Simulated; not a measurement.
# Si2P (doublet): correlated methods under varied settings

Aim: run Si2P (doublet) at one geometry under a spread of methods and options, and see what each costs and gives.

The runs use an electronic-structure code, Gaussian basis; the settings change from run to run.

31 further runs of the same task are left out: 2 for a known fault of the program, 16 that didn't finish, 13 set aside as unsound or not needed. Runs told in other sessions of the task aren't counted.

## Step 1: The geometry

The geometry is a PBE0/def2-TZVP stationary point (not a proven minimum) of the parent state, kept for this charge and spin.

3 atoms, charge 0, spin multiplicity 2.

Atoms are counted from 1 here; the program's logs count them from 0.

Bond lengths: P1–Si2 2.102 Å, Si2–Si3 2.227 Å. Angles: P1–Si2–Si3 180.0°.

## Step 2: MP2 on UHF/def2-SVP

Contents of in.yaml:

```yaml
crystal:
  periodic: [false, false, false]
  atoms:
    - {symbol: P, position_ang: [0.000000, 0.000000, -2.143900]}
    - {symbol: Si, position_ang: [0.000000, 0.000000, -0.041700]}
    - {symbol: Si, position_ang: [0.000000, 0.000000, 2.185600]}
basis:
  gaussian: {orbitals: def2-SVP}
magnetization: {spin_polarized: true, initial_magnetization: 1}
correlation: {method: mp2, electrons: outside_noble_gas}
output: {forces: true}
```

The run is started by

```
$ dft run in.yaml --threads 1 --pin off --events-out ev --progress --plain --max-ram 2393MiB
```

What it wrote:

```text
Functional definition: HF
  name "HF"
  cite "Fock, Z. Phys. 61, 126 (1930) doi:10.1007/BF01340294"
  parent pbe
  exchange = exact_x
  correlation = 0
490 factors; integrals over basis functions are off by at most 1.1e-3 eV
mean field evaluation 1: about -24982.3256 eV, gradient 1.3e1 eV
mean field evaluation 2: about -24982.3269 eV, gradient 1.3e1 eV
mean field evaluation 4: about -24984.5357 eV, gradient 2.6e0 eV
mean field evaluation 8: about -24984.9331 eV, gradient 1.1e0 eV
mean field evaluation 16: about -24985.6834 eV, gradient 1.7e-5 eV
mean field evaluation 32: about -24985.3121 eV, gradient 3.9e-3 eV
mean field evaluation 64: about -24985.3288 eV, gradient 3.0e-1 eV
mean field evaluation 96: about -24983.5660 eV, gradient 6.2e0 eV
mean field evaluation 128: about -24985.4026 eV, gradient 1.7e0 eV
mean field evaluation 160: about -24984.9590 eV, gradient 9.0e-6 eV
mean field -24985.68337597 eV, -918.2069281624 hartree, gradient 2.9e-6 eV, S^2 1.907246; 16 other end points of the search recorded, 0 dependent functions left out
15 core orbitals not correlated: weight in the atoms' cores, before any rotation towards them, 1.000 or more for the frozen orbitals, at most 0.000 for the correlated occupied ones
reference -24985.68337597 eV, -918.2069281624 hartree; 7, 6 occupied and 32, 33 virtual orbitals, 490 factors
second order -5.75475116 eV of doubles, -0.00000000 eV of singles
the calculation of the forces begins
Total energy: -24991.43812713 eV, -918.4184113669 hartree
Atom 0 at     0.000000     0.000000    -2.143900 Å, force    -0.000000     0.000000     1.195948 eV/Å
Atom 1 at     0.000000     0.000000    -0.041700 Å, force     0.000000    -0.000000    -1.117491 eV/Å
Atom 2 at     0.000000     0.000000     2.185600 Å, force    -0.000000    -0.000000    -0.078458 eV/Å
Dipole moment:     0.000000    -0.000000     0.241363 e Å
```

It took 7 s on 1 thread of Arm Neoverse V1, shared host.

From the report: ⟨S²⟩ of the determinant 1.907 (pure doublet: 0.75). The determinant of MP2 (⟨S²⟩ 1.91) is far from a pure spin state, so its energy mixes those of several spin states; that is harmless only where they are near-degenerate.

## Step 3: CCSD(T) on UHF/cc-pVDZ

in.yaml, as its differences from that of step 2:

```diff
@@ -7,5 +7,6 @@
 basis:
-  gaussian: {orbitals: def2-SVP}
+  gaussian: {orbitals: cc-pVDZ}
 magnetization: {spin_polarized: true, initial_magnetization: 1}
-correlation: {method: mp2, electrons: outside_noble_gas}
-output: {forces: true}
+correlation: {method: ccsd_t, electrons: valence, diis_vectors: 12}
+accuracy: high
+scf: {lower_state_search: off}
```

Launched as before.

What it wrote:

```text
Functional definition: HF
  name "HF"
  cite "Fock, Z. Phys. 61, 126 (1930) doi:10.1007/BF01340294"
  parent pbe
  exchange = exact_x
  correlation = 0
these checks for a lower state are left out or cut short: stability, starts, cluster_reference, orbital_swaps, neighbouring_geometries, increment
1055 factors; integrals over basis functions are off by at most 3.3e-9 eV
mean field evaluation 1: about -24990.2450 eV, gradient 1.4e1 eV
mean field evaluation 2: about -24990.4724 eV, gradient 1.4e1 eV
mean field evaluation 4: about -24992.7256 eV, gradient 2.6e0 eV
mean field evaluation 8: about -24993.1041 eV, gradient 1.1e0 eV
mean field evaluation 16: about -24993.8573 eV, gradient 3.2e-5 eV
mean field -24993.85733779 eV, -918.5073157187 hartree, gradient 3.2e-8 eV, S^2 1.902119; 0 other end points of the search recorded, 0 dependent functions left out
15 core orbitals not correlated: weight in the atoms' cores, before any rotation towards them, 1.000 or more for the frozen orbitals, at most 0.000 for the correlated occupied ones
reference -24993.85733779 eV, -918.5073157187 hartree; 7, 6 occupied and 32, 33 virtual orbitals, 1055 factors
second order -5.90910855 eV of doubles, -0.00000000 eV of singles
cycle   1  -6.68629623 eV  change   -7.8e-1 eV  update   1.2e-1
cycle   2  -7.15075450 eV  change   -4.6e-1 eV  update   6.4e-2
cycle   3  -7.31141875 eV  change   -1.6e-1 eV  update   4.7e-2
cycle   4  -7.40157256 eV  change   -9.0e-2 eV  update   3.1e-2
cycle   5  -7.43019371 eV  change   -2.9e-2 eV  update   1.8e-2
cycle   6  -7.45725008 eV  change   -2.7e-2 eV  update   1.1e-2
cycle   7  -7.47416506 eV  change   -1.7e-2 eV  update   8.2e-3
cycle   8  -7.48089607 eV  change   -6.7e-3 eV  update   4.6e-3
cycle   9  -7.48459054 eV  change   -3.7e-3 eV  update   2.2e-3
cycle  10  -7.48455855 eV  change    3.2e-5 eV  update   8.9e-4
cycle  11  -7.48479902 eV  change   -2.4e-4 eV  update   4.7e-4
cycle  12  -7.48483350 eV  change   -3.4e-5 eV  update   2.6e-4
cycle  13  -7.48479732 eV  change    3.6e-5 eV  update   1.4e-4
cycle  14  -7.48486726 eV  change   -7.0e-5 eV  update   7.3e-5
cycle  15  -7.48489215 eV  change   -2.5e-5 eV  update   3.9e-5
cycle  16  -7.48489836 eV  change   -6.2e-6 eV  update   2.1e-5
cycle  17  -7.48488966 eV  change    8.7e-6 eV  update   1.3e-5
cycle  18  -7.48488253 eV  change    7.1e-6 eV  update   7.8e-6
cycle  19  -7.48488608 eV  change   -3.5e-6 eV  update   4.3e-6
cycle  20  -7.48488569 eV  change    3.9e-7 eV  update   1.9e-6
cycle  21  -7.48488461 eV  change    1.1e-6 eV  update   1.0e-6
cycle  22  -7.48488355 eV  change    1.1e-6 eV  update   4.7e-7
cycle  23  -7.48488327 eV  change    2.8e-7 eV  update   2.4e-7
cycle  24  -7.48488310 eV  change    1.7e-7 eV  update   1.4e-7
cycle  25  -7.48488302 eV  change    7.3e-8 eV  update   8.8e-8
cycle  26  -7.48488301 eV  change    1.5e-8 eV  update   6.3e-8
cycle  27  -7.48488309 eV  change   -8.4e-8 eV  update   1.9e-7
cycle  28  -7.48488295 eV  change    1.4e-7 eV  update   8.2e-8
cycle  29  -7.48488293 eV  change    2.4e-8 eV  update   3.9e-8
cycle  30  -7.48488289 eV  change    3.4e-8 eV  update   1.6e-8
cycle  31  -7.48488288 eV  change    1.7e-8 eV  update   7.4e-9
cycle  32  -7.48488287 eV  change    1.0e-8 eV  update   4.1e-9
cycle  33  -7.48488286 eV  change    6.4e-9 eV  update   2.8e-9
cycle  34  -7.48488286 eV  change    5.4e-9 eV  update   1.7e-9
cycle  35  -7.48488285 eV  change    2.0e-9 eV  update  8.4e-10
cycle  36  -7.48488285 eV  change    1.2e-9 eV  update  5.0e-10
perturbative correction -0.48830311 eV, -0.0179448083 hartree
Total energy: -25001.83052375 eV, -918.8003248983 hartree
Checks for a lower state left out: stability, starts, cluster_reference, orbital_swaps, neighbouring_geometries, increment
```

Run time: 3.9 s. Hardware: 1 thread of Arm Neoverse V1, shared host.

From the report: ⟨S²⟩ of the determinant 1.902 (pure doublet: 0.75); correlation -7.9732 eV; T1 0.078; largest double amplitude 0.10. The determinant of CCSD(T) (⟨S²⟩ 1.90) is far from a pure spin state, so its energy mixes those of several spin states; high orders of coupled cluster remove much of that, low ones don't.

## Step 4: BCCD on ROHF/6-31G

Contents of in.yaml:

```yaml
crystal:
  periodic: [false, false, false]
  atoms:
    - {symbol: P, position_ang: [0.000000, 0.000000, -2.143900]}
    - {symbol: Si, position_ang: [0.000000, 0.000000, -0.041700]}
    - {symbol: Si, position_ang: [0.000000, 0.000000, 2.185600]}
basis:
  gaussian: {orbitals: 6-31G}
magnetization: {spin_polarized: false, initial_magnetization: 1}
correlation: {method: bccd, electrons: all}
output: {forces: true}
```

Launched as before.

What it wrote:

```text
Functional definition: HF
  name "HF"
  cite "Fock, Z. Phys. 61, 126 (1930) doi:10.1007/BF01340294"
  parent pbe
  exchange = exact_x
  correlation = 0
420 factors; integrals over basis functions are off by at most 1.1e-4 eV
mean field evaluation 1: about -24987.6261 eV, gradient 1.8e1 eV
mean field evaluation 2: about -24987.6307 eV, gradient 1.8e1 eV
mean field evaluation 4: about -24989.6407 eV, gradient 2.4e0 eV
mean field evaluation 8: about -24989.8944 eV, gradient 4.2e-1 eV
mean field evaluation 16: about -24989.9086 eV, gradient 1.6e-6 eV
mean field evaluation 32: about -24988.4477 eV, gradient 1.0e-1 eV
mean field evaluation 64: about -24989.9086 eV, gradient 1.8e-4 eV
mean field evaluation 96: about -24989.9035 eV, gradient 4.5e-1 eV
mean field evaluation 128: about -24986.9918 eV, gradient 1.8e1 eV
mean field evaluation 160: about -24989.8721 eV, gradient 9.5e-1 eV
mean field evaluation 192: about -24988.4468 eV, gradient 5.7e-3 eV
mean field evaluation 224: about -24987.3208 eV, gradient 4.2e-4 eV
mean field evaluation 256: about -24985.8950 eV, gradient 1.5e0 eV
mean field evaluation 288: about -24988.4202 eV, gradient 1.7e0 eV
mean field evaluation 320: about -24989.9057 eV, gradient 2.3e-1 eV
mean field evaluation 352: about -24987.6174 eV, gradient 5.7e0 eV
mean field evaluation 384: about -24987.2352 eV, gradient 5.8e-1 eV
mean field evaluation 416: about -24987.3211 eV, gradient 1.9e-1 eV
mean field evaluation 448: about -24985.2323 eV, gradient 8.3e0 eV
mean field evaluation 480: about -24985.6167 eV, gradient 3.5e-1 eV
mean field evaluation 512: about -24989.9086 eV, gradient 3.9e-4 eV
mean field evaluation 544: about -24987.5865 eV, gradient 5.4e0 eV
mean field evaluation 576: about -24987.3208 eV, gradient 3.9e-2 eV
mean field evaluation 608: about -24985.9374 eV, gradient 2.6e-3 eV
mean field evaluation 640: about -24985.5522 eV, gradient 2.3e0 eV
mean field evaluation 672: about -24989.6553 eV, gradient 1.2e-6 eV
mean field -24989.90860767 eV, -918.3622025636 hartree, gradient 1.6e-6 eV, S^2 0.750000; 12 other end points of the search recorded, 0 dependent functions left out
mean field evaluation 704: about -24990.2118 eV, gradient 1.1e0 eV
mean field evaluation 736: about -24990.1371 eV, gradient 5.5e-1 eV
mean field evaluation 768: about -24990.9501 eV, gradient 3.7e-1 eV
mean field evaluation 800: about -24989.3201 eV, gradient 3.8e0 eV
determinant -24989.90860767 eV, -918.3622025636 hartree, with singles and doubles -24995.11794217 eV, -918.5536420754 hartree
determinant -24989.65526768 eV, -918.3528924903 hartree, with singles and doubles -24995.14227590 eV, -918.5545363236 hartree
determinant -24989.59779548 eV, -918.3507804261 hartree, with singles and doubles -24995.14071583 eV, -918.5544789918 hartree
determinant -24988.44683196 eV, -918.3084832970 hartree, with singles and doubles -24992.95452932 eV, -918.4741381196 hartree
determinant -24987.42354534 eV, -918.2708782071 hartree, with singles and doubles -24993.16303557 eV, -918.4818005829 hartree
determinant -24987.32080975 eV, -918.2671027439 hartree, with singles and doubles -24992.72320244 eV, -918.4656370135 hartree
determinant -24989.90860767 eV, -918.3622025636 hartree, with singles and doubles -24995.13797229 eV, -918.5543781685 hartree
determinant -24989.65526768 eV, -918.3528924903 hartree, with singles and doubles -24995.16216151 eV, -918.5552671061 hartree
determinant -24989.59779548 eV, -918.3507804261 hartree, with singles and doubles -24995.13753065 eV, -918.5543619385 hartree
unrestricted determinant -24990.98336468 eV, -918.4016991552 hartree, S^2 1.8815
reference -24989.90860767 eV, -918.3622025636 hartree; 22, 21 occupied and 17, 18 virtual orbitals, 420 factors
second order -4.61623288 eV of doubles, -0.01985187 eV of singles
cycle   1  -5.14025937 eV  change    8.9e-2 eV  update   5.2e-2
cycle   2  -5.21165743 eV  change   -7.1e-2 eV  update   2.0e-2
cycle   3  -5.21085851 eV  change    8.0e-4 eV  update   1.0e-2
cycle   4  -5.20815723 eV  change    2.7e-3 eV  update   8.0e-3
cycle   5  -5.21424637 eV  change   -6.1e-3 eV  update   6.2e-3
cycle   6  -5.21284383 eV  change    1.4e-3 eV  update   4.1e-3
cycle   7  -5.21420343 eV  change   -1.4e-3 eV  update   2.9e-3
cycle   8  -5.21365757 eV  change    5.5e-4 eV  update   2.0e-3
cycle   9  -5.21349076 eV  change    1.7e-4 eV  update   1.2e-3
cycle  10  -5.21370786 eV  change   -2.2e-4 eV  update   5.4e-4
cycle  11  -5.21406442 eV  change   -3.6e-4 eV  update   2.6e-4
cycle  12  -5.21387905 eV  change    1.9e-4 eV  update   1.3e-4
cycle  13  -5.21400861 eV  change   -1.3e-4 eV  update   8.6e-5
cycle  14  -5.21395539 eV  change    5.3e-5 eV  update   5.6e-5
cycle  15  -5.21394513 eV  change    1.0e-5 eV  update   3.4e-5
cycle  16  -5.21394900 eV  change   -3.9e-6 eV  update   2.1e-5
cycle  17  -5.21393728 eV  change    1.2e-5 eV  update   1.2e-5
cycle  18  -5.21393485 eV  change    2.4e-6 eV  update   7.6e-6
cycle  19  -5.21393618 eV  change   -1.3e-6 eV  update   4.4e-6
cycle  20  -5.21393642 eV  change   -2.4e-7 eV  update   2.8e-6
cycle  21  -5.21393721 eV  change   -7.9e-7 eV  update   1.7e-6
cycle  22  -5.21393825 eV  change   -1.0e-6 eV  update   1.1e-6
cycle  23  -5.21393818 eV  change    7.8e-8 eV  update   7.8e-7
WARN: the results are in doubt because among natural orbitals full CI differs from the method by -0.099 eV
the calculation of the forces begins
Total energy: -24995.12254585 eV, -918.5538112574 hartree
Atom 0 at     0.000000     0.000000    -2.143900 Å, force    -0.000000    -0.000000    -0.110288 eV/Å
Atom 1 at     0.000000     0.000000    -0.041700 Å, force     0.000000     0.000000    -1.584260 eV/Å
Atom 2 at     0.000000     0.000000     2.185600 Å, force     0.000000     0.000000     1.694548 eV/Å
Dipole moment:     0.000000     0.000000     0.425542 e Å
In doubt: among natural orbitals full CI differs from the method by -0.099 eV
```

Wall time 41 s (1 thread of Arm Neoverse V1, shared host); peak memory 0.29 GiB.

From the report: correlation -5.2139 eV; largest double amplitude 0.14. Mind the lines of doubt at the end of the log.

## Step 5: BCCD on UHF/6-31G*

Contents of in.yaml:

```yaml
crystal:
  periodic: [false, false, false]
  atoms:
    - {symbol: P, position_ang: [0.000000, 0.000000, -2.143900]}
    - {symbol: Si, position_ang: [0.000000, 0.000000, -0.041700]}
    - {symbol: Si, position_ang: [0.000000, 0.000000, 2.185600]}
basis:
  gaussian: {orbitals: "6-31G*"}
magnetization: {spin_polarized: true, initial_magnetization: 1}
correlation: {method: bccd, electrons: outside_noble_gas}
```

Launched as before.

What it wrote:

```text
Functional definition: HF
  name "HF"
  cite "Fock, Z. Phys. 61, 126 (1930) doi:10.1007/BF01340294"
  parent pbe
  exchange = exact_x
  correlation = 0
497 factors; integrals over basis functions are off by at most 1.2e-3 eV
mean field evaluation 1: about -24988.8403 eV, gradient 1.4e1 eV
mean field evaluation 2: about -24988.8741 eV, gradient 1.4e1 eV
mean field evaluation 4: about -24991.1916 eV, gradient 2.7e0 eV
mean field evaluation 8: about -24991.6087 eV, gradient 1.1e0 eV
mean field evaluation 16: about -24992.3544 eV, gradient 1.1e-2 eV
mean field evaluation 32: about -24991.9283 eV, gradient 1.5e-2 eV
mean field evaluation 64: about -24991.6253 eV, gradient 1.2e-3 eV
mean field evaluation 96: about -24991.9265 eV, gradient 2.9e-5 eV
mean field evaluation 128: about -24991.9264 eV, gradient 2.6e-2 eV
mean field evaluation 160: about -24991.9265 eV, gradient 2.8e-6 eV
mean field evaluation 192: about -24990.4265 eV, gradient 4.2e0 eV
mean field evaluation 224: about -24988.5639 eV, gradient 8.7e0 eV
mean field evaluation 256: about -24991.6515 eV, gradient 5.5e0 eV
mean field evaluation 288: about -24990.8726 eV, gradient 9.7e0 eV
mean field evaluation 320: about -24991.9256 eV, gradient 4.8e-2 eV
mean field evaluation 352: about -24991.9153 eV, gradient 3.2e-1 eV
mean field evaluation 384: about -24991.4218 eV, gradient 4.3e-2 eV
mean field evaluation 416: about -24989.6112 eV, gradient 7.7e-4 eV
mean field evaluation 448: about -24990.1115 eV, gradient 1.1e-1 eV
mean field evaluation 480: about -24991.9227 eV, gradient 1.1e-1 eV
mean field evaluation 512: about -24991.1678 eV, gradient 4.1e-1 eV
mean field evaluation 544: about -24991.1983 eV, gradient 4.6e-1 eV
mean field evaluation 576: about -24991.1683 eV, gradient 4.7e-1 eV
mean field evaluation 608: about -24991.3168 eV, gradient 2.1e0 eV
mean field evaluation 640: about -24991.1882 eV, gradient 4.5e-1 eV
mean field evaluation 672: about -24990.1856 eV, gradient 9.9e-2 eV
mean field evaluation 704: about -24989.9299 eV, gradient 6.1e0 eV
mean field evaluation 736: about -24988.7357 eV, gradient 9.2e0 eV
mean field evaluation 768: about -24991.3488 eV, gradient 1.2e0 eV
mean field evaluation 800: about -24991.6966 eV, gradient 1.6e0 eV
mean field evaluation 832: about -24988.0940 eV, gradient 7.6e0 eV
mean field evaluation 864: about -24990.1867 eV, gradient 1.8e-3 eV
mean field evaluation 896: about -24990.4420 eV, gradient 7.0e-1 eV
mean field evaluation 928: about -24990.0329 eV, gradient 2.1e0 eV
mean field evaluation 960: about -24988.4065 eV, gradient 1.1e1 eV
mean field evaluation 992: about -24991.6253 eV, gradient 2.8e-4 eV
mean field -24992.35441587 eV, -918.4520843571 hartree, gradient 1.8e-6 eV, S^2 1.909820; 19 other end points of the search recorded, 0 dependent functions left out
determinant -24992.35441587 eV, -918.4520843571 hartree, with singles and doubles -24999.26950050 eV, -918.7062090298 hartree
determinant -24991.92828820 eV, -918.4364244538 hartree, with singles and doubles -24999.12107411 eV, -918.7007544606 hartree
determinant -24991.92645404 eV, -918.4363570498 hartree, with singles and doubles -24999.20980996 eV, -918.7040154431 hartree
determinant -24991.42188564 eV, -918.4178145031 hartree, with singles and doubles -24998.25826091 eV, -918.6690466602 hartree
determinant -24990.53609329 eV, -918.3852622348 hartree, with singles and doubles -24997.50211594 eV, -918.6412588453 hartree
determinant -24990.18665591 eV, -918.3724206478 hartree, with singles and doubles -24997.45454562 eV, -918.6395106683 hartree
determinant -24989.61116425 eV, -918.3512717193 hartree, with singles and doubles -24997.47745869 eV, -918.6403527079 hartree
determinant -24992.35441587 eV, -918.4520843571 hartree, with singles and doubles -24999.33048394 eV, -918.7084501298 hartree
determinant -24991.92828820 eV, -918.4364244538 hartree, with singles and doubles -24999.20538450 eV, -918.7038528103 hartree
determinant -24991.92645404 eV, -918.4363570498 hartree, with singles and doubles -24999.28647643 eV, -918.7068328840 hartree
15 core orbitals not correlated: weight in the atoms' cores, before any rotation towards them, 1.000 or more for the frozen orbitals, at most 0.000 for the correlated occupied ones
reference -24992.35441587 eV, -918.4520843571 hartree; 7, 6 occupied and 35, 36 virtual orbitals, 497 factors
second order -5.40536047 eV of doubles, -0.00000000 eV of singles
cycle   1  -6.93828697 eV  change    3.8e-2 eV  update   7.2e-2
cycle   2  -6.96297498 eV  change   -2.5e-2 eV  update   2.2e-2
cycle   3  -6.93544415 eV  change    2.8e-2 eV  update   1.8e-2
cycle   4  -6.92179230 eV  change    1.4e-2 eV  update   1.3e-2
cycle   5  -6.91939714 eV  change    2.4e-3 eV  update   1.0e-2
cycle   6  -6.92030407 eV  change   -9.1e-4 eV  update   8.4e-3
cycle   7  -6.92285496 eV  change   -2.6e-3 eV  update   6.7e-3
cycle   8  -6.92168809 eV  change    1.2e-3 eV  update   5.1e-3
cycle   9  -6.91491730 eV  change    6.8e-3 eV  update   3.6e-3
cycle  10  -6.91170460 eV  change    3.2e-3 eV  update   2.1e-3
cycle  11  -6.90613587 eV  change    5.6e-3 eV  update   1.1e-3
cycle  12  -6.90736637 eV  change   -1.2e-3 eV  update   5.3e-4
cycle  13  -6.90698596 eV  change    3.8e-4 eV  update   3.5e-4
cycle  14  -6.90722457 eV  change   -2.4e-4 eV  update   2.6e-4
cycle  15  -6.90706307 eV  change    1.6e-4 eV  update   1.9e-4
cycle  16  -6.90710897 eV  change   -4.6e-5 eV  update   1.2e-4
cycle  17  -6.90731512 eV  change   -2.1e-4 eV  update   6.5e-5
cycle  18  -6.90717705 eV  change    1.4e-4 eV  update   3.8e-5
cycle  19  -6.90717259 eV  change    4.5e-6 eV  update   1.9e-5
cycle  20  -6.90717228 eV  change    3.2e-7 eV  update   1.2e-5
WARN: the results are in doubt because among natural orbitals full CI differs from the method by -0.117 eV
Total energy: -24999.26158815 eV, -918.7059182564 hartree
In doubt: among natural orbitals full CI differs from the method by -0.117 eV
```

Run time: 29 s. Hardware: 1 thread of Arm Neoverse V1, shared host.

From the report: ⟨S²⟩ of the determinant 1.910 (pure doublet: 0.75); correlation -6.9072 eV; largest double amplitude 0.13. The program marks this result as in doubt; its last lines say why.

(Part 1 of 2 ends here.)
